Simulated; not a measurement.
# CHSi (quartet): one geometry, many settings at scale of all distances = 1.000, part 2 of 2

Gaussian basis; the settings change from run to run. Earlier steps stand in the parts before.

## 5. CCSDT on UHF/STO-3G

in.yaml reads:

```yaml
crystal:
  periodic: [false, false, false]
  atoms:
    - {symbol: Si, position_ang: [0.000000, 0.032553, 0.617233]}
    - {symbol: C, position_ang: [0.000000, -0.127023, -1.268554]}
    - {symbol: H, position_ang: [0.000000, 0.606549, -2.082531]}
basis:
  gaussian: {orbitals: STO-3G}
magnetization: {spin_polarized: true, initial_magnetization: 3}
correlation: {method: ccsdt, electrons: outside_noble_gas}
output: {forces: true}
```

Launch:

```console
dft run in.yaml --threads 1 --pin off --events-out ev --progress --plain --max-ram 2393MiB
```

What it wrote:

```text
Functional definition: HF
  name "HF"
  cite "Fock, Z. Phys. 61, 126 (1930) doi:10.1007/BF01340294"
  parent pbe
  exchange = exact_x
  correlation = 0
238 factors; integrals over basis functions are off by at most 4.1e-8 eV
mean field evaluation 1: about -8798.5633 eV, gradient 6.1e0 eV
mean field evaluation 2: about -8798.5881 eV, gradient 6.1e0 eV
mean field evaluation 4: about -8799.5671 eV, gradient 1.6e0 eV
mean field evaluation 8: about -8799.6881 eV, gradient 1.0e-3 eV
mean field evaluation 16: about -8799.5479 eV, gradient 1.6e0 eV
mean field evaluation 32: about -8799.4354 eV, gradient 9.7e-3 eV
mean field evaluation 64: about -8799.6531 eV, gradient 5.6e-1 eV
mean field evaluation 96: about -8799.4312 eV, gradient 1.8e-1 eV
mean field evaluation 128: about -8799.1085 eV, gradient 3.1e0 eV
mean field evaluation 160: about -8795.4742 eV, gradient 1.6e-3 eV
mean field evaluation 192: about -8793.0798 eV, gradient 5.5e0 eV
mean field evaluation 224: about -8796.8144 eV, gradient 5.4e-2 eV
mean field evaluation 256: about -8791.6300 eV, gradient 3.0e0 eV
mean field evaluation 288: about -8799.6082 eV, gradient 6.6e-1 eV
mean field evaluation 320: about -8793.7683 eV, gradient 6.5e-1 eV
mean field evaluation 352: about -8795.1250 eV, gradient 4.0e0 eV
mean field evaluation 384: about -8799.6495 eV, gradient 2.3e-1 eV
mean field evaluation 416: about -8794.9102 eV, gradient 1.9e-3 eV
mean field evaluation 448: about -8797.0147 eV, gradient 2.2e-1 eV
mean field -8799.68756211 eV, -323.3825532652 hartree, gradient 2.3e-6 eV, S^2 3.766984; 14 other end points of the search recorded, 0 dependent functions left out
determinant -8799.68756211 eV, -323.3825532652 hartree, with singles and doubles -8801.30591849 eV, -323.4420267650 hartree
determinant -8799.43517942 eV, -323.3732783724 hartree, with singles and doubles -8800.98890151 eV, -323.4303766059 hartree
determinant -8797.04502271 eV, -323.2854417333 hartree, with singles and doubles -8798.65318727 eV, -323.3445406910 hartree
determinant -8797.01443735 eV, -323.2843177422 hartree, with singles and doubles -8800.18732372 eV, -323.4009191654 hartree
determinant -8796.81222263 eV, -323.2768864880 hartree, with singles and doubles -8798.32679702 eV, -323.3325460706 hartree
determinant -8796.73159569 eV, -323.2739235028 hartree, with singles and doubles -8799.21619538 eV, -323.3652308573 hartree
determinant -8796.51493601 eV, -323.2659614062 hartree, with singles and doubles -8799.06661933 eV, -323.3597340387 hartree
determinant -8799.68756211 eV, -323.3825532652 hartree, with singles and doubles -8801.30702238 eV, -323.4420673325 hartree
determinant -8799.43517942 eV, -323.3732783724 hartree, with singles and doubles -8801.00281652 eV, -323.4308879733 hartree
6 core orbitals not correlated: weight in the atoms' cores, before any rotation towards them, 1.000 or more for the frozen orbitals, at most 0.000 for the correlated occupied ones
reference -8799.68756211 eV, -323.3825532652 hartree; 6, 3 occupied and 3, 6 virtual orbitals, 238 factors
second order -1.03491873 eV of doubles, -0.00000000 eV of singles
cycle   1  -1.35408812 eV  change   -3.2e-1 eV  update   6.1e-2
cycle   2  -1.60557856 eV  change   -2.5e-1 eV  update   3.1e-2
cycle   3  -1.63516093 eV  change   -3.0e-2 eV  update   1.2e-2
cycle   4  -1.64760948 eV  change   -1.2e-2 eV  update   7.4e-3
cycle   5  -1.65304688 eV  change   -5.4e-3 eV  update   4.1e-3
cycle   6  -1.65467735 eV  change   -1.6e-3 eV  update   2.5e-3
cycle   7  -1.65489233 eV  change   -2.1e-4 eV  update   1.4e-3
cycle   8  -1.65589410 eV  change   -1.0e-3 eV  update   5.9e-4
cycle   9  -1.65542893 eV  change    4.7e-4 eV  update   2.5e-4
cycle  10  -1.65562574 eV  change   -2.0e-4 eV  update   1.0e-4
cycle  11  -1.65561066 eV  change    1.5e-5 eV  update   4.8e-5
cycle  12  -1.65562014 eV  change   -9.5e-6 eV  update   2.6e-5
cycle  13  -1.65559014 eV  change    3.0e-5 eV  update   1.4e-5
cycle  14  -1.65558609 eV  change    4.0e-6 eV  update   7.6e-6
cycle  15  -1.65559318 eV  change   -7.1e-6 eV  update   4.1e-6
cycle  16  -1.65559340 eV  change   -2.1e-7 eV  update   1.8e-6
cycle  17  -1.65559258 eV  change    8.2e-7 eV  update   1.0e-6
cycle  18  -1.65559217 eV  change    4.1e-7 eV  update   3.4e-7
cycle  19  -1.65559228 eV  change   -1.1e-7 eV  update   1.9e-7
cycle  20  -1.65559249 eV  change   -2.2e-7 eV  update   1.1e-7
the calculation of the forces begins
Total energy: -8801.34315460 eV, -323.4433951671 hartree
Atom 0 at     0.000000     0.032553     0.617233 Å, force    -0.000000     0.144224     0.218316 eV/Å
Atom 1 at     0.000000    -0.127023    -1.268554 Å, force    -0.000000    -1.041447     0.453985 eV/Å
Atom 2 at     0.000000     0.606549    -2.082531 Å, force     0.000000     0.897223    -0.672300 eV/Å
Dipole moment:     0.000000     0.025064     0.064402 e Å
```

Run time: 1.3 s. Hardware: 1 thread of Arm Neoverse V1, shared host.

From the report: ⟨S²⟩ of the determinant 3.767 (pure quartet: 3.75); correlation -1.6556 eV; T1 0.021; largest double amplitude 0.07.

## 6. MRCISD+Q(7,5)/def2-SVP

in.yaml reads:

```yaml
crystal:
  periodic: [false, false, false]
  atoms:
    - {symbol: Si, position_ang: [0.000000, 0.032553, 0.617233]}
    - {symbol: C, position_ang: [0.000000, -0.127023, -1.268554]}
    - {symbol: H, position_ang: [0.000000, 0.606549, -2.082531]}
basis:
  gaussian: {orbitals: def2-SVP, fitting: {mean_field: def2-universal-jkfit}}
magnetization: {spin_polarized: false, initial_magnetization: 3}
correlation: {method: fic_mrcisd_q, electrons: valence, active_space: {window: {electrons: 7, orbitals: 5}}}
```

The command is unchanged.

What it wrote:

```text
Functional definition: HF
  name "HF"
  cite "Fock, Z. Phys. 61, 126 (1930) doi:10.1007/BF01340294"
  parent pbe
  exchange = exact_x
  correlation = 0
221 factors; integrals over basis functions are off by at most 2.6e-1 eV
mean field evaluation 1: about -8899.1130 eV, gradient 9.9e0 eV
mean field evaluation 2: about -8900.0754 eV, gradient 5.0e0 eV
mean field evaluation 4: about -8900.4117 eV, gradient 1.2e0 eV
mean field evaluation 8: about -8900.4510 eV, gradient 1.4e-6 eV
mean field evaluation 16: about -8900.0547 eV, gradient 2.1e-2 eV
mean field evaluation 32: about -8900.4152 eV, gradient 7.8e-1 eV
mean field -8900.45104028 eV, -327.0855427878 hartree, gradient 1.4e-6 eV, S^2 3.750000; 9 other end points of the search recorded, 0 dependent functions left out
reference -8900.45104028 eV, -327.0855427878 hartree; 12, 9 occupied and 25, 28 virtual orbitals, 221 factors
state -8900.45611739 eV, -327.0857293682 hartree
contracted CI cycle   1: correlation 0.00000000 eV, 0.0000000000 hartree, residual 1.69e1 eV
contracted CI cycle   2: correlation -4.37058224 eV, -0.1606159349 hartree, residual 2.97e0 eV
contracted CI cycle   3: correlation -4.56096032 eV, -0.1676122003 hartree, residual 8.72e-1 eV
contracted CI cycle   4: correlation -4.57919626 eV, -0.1682823585 hartree, residual 3.27e-1 eV
contracted CI cycle   5: correlation -4.58169604 eV, -0.1683742241 hartree, residual 1.16e-1 eV
contracted CI cycle   6: correlation -4.58199384 eV, -0.1683851677 hartree, residual 4.39e-2 eV
contracted CI cycle   7: correlation -4.58203497 eV, -0.1683866794 hartree, residual 1.82e-2 eV
contracted CI cycle   8: correlation -4.58204254 eV, -0.1683869574 hartree, residual 7.34e-3 eV
contracted CI cycle   9: correlation -4.58204375 eV, -0.1683870018 hartree, residual 2.85e-3 eV
contracted CI cycle  10: correlation -4.58204393 eV, -0.1683870084 hartree, residual 1.07e-3 eV
state -8900.45611739 eV, -327.0857293682 hartree; corrected -8905.49226599 eV, -327.2708044156 hartree
Total energy: -8905.49226599 eV, -327.2708044156 hartree
```

It took 1.3 s on 1 thread of Arm Neoverse V1, shared host.

From the report: 6 determinants; active occupations 2.00, 2.00, 1.00, 1.00, 1.00.

## 7. BCCD/def2-SVPD

in.yaml reads:

```yaml
crystal:
  periodic: [false, false, false]
  atoms:
    - {symbol: Si, position_ang: [0.000000, 0.032553, 0.617233]}
    - {symbol: C, position_ang: [0.000000, -0.127023, -1.268554]}
    - {symbol: H, position_ang: [0.000000, 0.606549, -2.082531]}
basis:
  gaussian: {orbitals: def2-SVPD}
magnetization: {spin_polarized: false, initial_magnetization: 3}
hamiltonian: {xc: {name: PBE0}, pseudopotentials: {relativity: none}}
correlation: {method: bccd, electrons: outside_noble_gas}
scf: {lower_state_search: off}
output: {forces: true}
```

The command is unchanged.

What it wrote:

```text
Functional definition: PBE0
  name "PBE0"
  cite "Adamo & Barone, J. Chem. Phys. 110, 6158 (1999) doi:10.1063/1.478522"
  cite "Perdew, Burke & Ernzerhof, Phys. Rev. Lett. 77, 3865 (1996) doi:10.1103/PhysRevLett.77.3865"
  parent pbe
  parameter a = 0.25
  parameter kappa = 0.804
  parameter beta = 0.06672455060314922
  exchange = (1 - a)*pbe_x(kappa = kappa, mu = beta*pi^2/3) + a*exact_x
  correlation = pbe_c(beta = beta)
these checks for a lower state are left out or cut short: starts, cluster_reference, orbital_swaps, neighbouring_geometries, increment
513 factors; integrals over basis functions are off by at most 1.2e-3 eV
mean field evaluation 1: about -8914.2122 eV, gradient 2.2e1 eV
mean field evaluation 2: about -8914.2260 eV, gradient 2.2e1 eV
mean field evaluation 4: about -8916.5106 eV, gradient 2.3e0 eV
mean field evaluation 8: about -8916.6275 eV, gradient 4.1e-1 eV
mean field evaluation 16: about -8916.6318 eV, gradient 1.3e-3 eV
mean field -8916.63183725 eV, -327.6801761087 hartree, gradient 9.5e-6 eV, S^2 3.750000; 0 other end points of the search recorded, 0 dependent functions left out
6 core orbitals not correlated: weight in the atoms' cores, before any rotation towards them, 1.000 or more for the frozen orbitals, at most 0.000 for the correlated occupied ones
reference -8900.24844150 eV, -327.0780974199 hartree; 6, 3 occupied and 40, 43 virtual orbitals, 513 factors
second order -4.37355130 eV of doubles, -0.24450448 eV of singles
cycle   1  -5.16354352 eV  change   -5.4e-1 eV  update   6.6e-2
cycle   2  -5.36041929 eV  change   -2.0e-1 eV  update   2.5e-2
cycle   3  -5.39581174 eV  change   -3.5e-2 eV  update   1.0e-2
cycle   4  -5.39879897 eV  change   -3.0e-3 eV  update   4.4e-3
cycle   5  -5.39923669 eV  change   -4.4e-4 eV  update   1.8e-3
cycle   6  -5.39946876 eV  change   -2.3e-4 eV  update   8.8e-4
cycle   7  -5.39949581 eV  change   -2.7e-5 eV  update   3.9e-4
cycle   8  -5.39954793 eV  change   -5.2e-5 eV  update   1.4e-4
cycle   9  -5.39952970 eV  change    1.8e-5 eV  update   6.7e-5
cycle  10  -5.39952413 eV  change    5.6e-6 eV  update   3.3e-5
cycle  11  -5.39952985 eV  change   -5.7e-6 eV  update   1.9e-5
cycle  12  -5.39952783 eV  change    2.0e-6 eV  update   1.1e-5
cycle  13  -5.39952830 eV  change   -4.7e-7 eV  update   6.4e-6
cycle  14  -5.39952726 eV  change    1.0e-6 eV  update   3.2e-6
cycle  15  -5.39952686 eV  change    4.0e-7 eV  update   1.7e-6
cycle  16  -5.39952649 eV  change    3.7e-7 eV  update   5.9e-7
cycle  17  -5.39952626 eV  change    2.3e-7 eV  update   3.1e-7
cycle  18  -5.39952617 eV  change    8.8e-8 eV  update   1.5e-7
the calculation of the forces begins
Total energy: -8905.64796766 eV, -327.2765263466 hartree
Atom 0 at     0.000000     0.032553     0.617233 Å, force     0.000000     0.023592     0.366773 eV/Å
Atom 1 at     0.000000    -0.127023    -1.268554 Å, force    -0.000000    -0.195076    -0.157353 eV/Å
Atom 2 at     0.000000     0.606549    -2.082531 Å, force    -0.000000     0.171484    -0.209420 eV/Å
Dipole moment:    -0.000000     0.071811    -0.157883 e Å
Checks for a lower state left out: starts, cluster_reference, orbital_swaps, neighbouring_geometries, increment
```

It took 7.5 s on 1 thread of Arm Neoverse V1, shared host.

From the report: correlation -5.3995 eV; largest double amplitude 0.06.

## 8. All runs side by side

Where basis and cores are those of an earlier FCI/6-31G run (-8905.5895 eV), and the state is the same kind, the miss against it is given.

```csv
level,correlated,functions,energy (eV),from FCI (meV),time
BCCD on ROHF/def2-SVP,outside noble gas,37,-8905.3543,,1.8 s
CCSD on UHF/6-31G,outside noble gas,24,-8905.5095,80.0,1.2 s
CCSD(T) on UHF/6-31G*,valence,36,-8908.1669,,0.57 s
CCSDT on UHF/STO-3G,outside noble gas,15,-8801.3432,,1.3 s
"MRCISD+Q(7,5)/def2-SVP",valence,37,-8905.4923,,1.3 s
BCCD/def2-SVPD (on PBE0 orbitals),outside noble gas,52,-8905.6480,,7.5 s
```

## 9. What came out

What follows sums up all 2 parts.

| quantity | value |
| --- | --- |
| runs | 6 |
| quickest | CCSD(T) on UHF/6-31G*, 0.57 s |
| slowest | BCCD/def2-SVPD (on PBE0 orbitals), 7.5 s |

**Reading.** Total energies in different bases, with other cores or another treatment of relativity can't be set against each other. BCCD/def2-SVPD (on PBE0 orbitals) took 13 times as long as CCSD(T) on UHF/6-31G*; the jobs differ in more than the method.
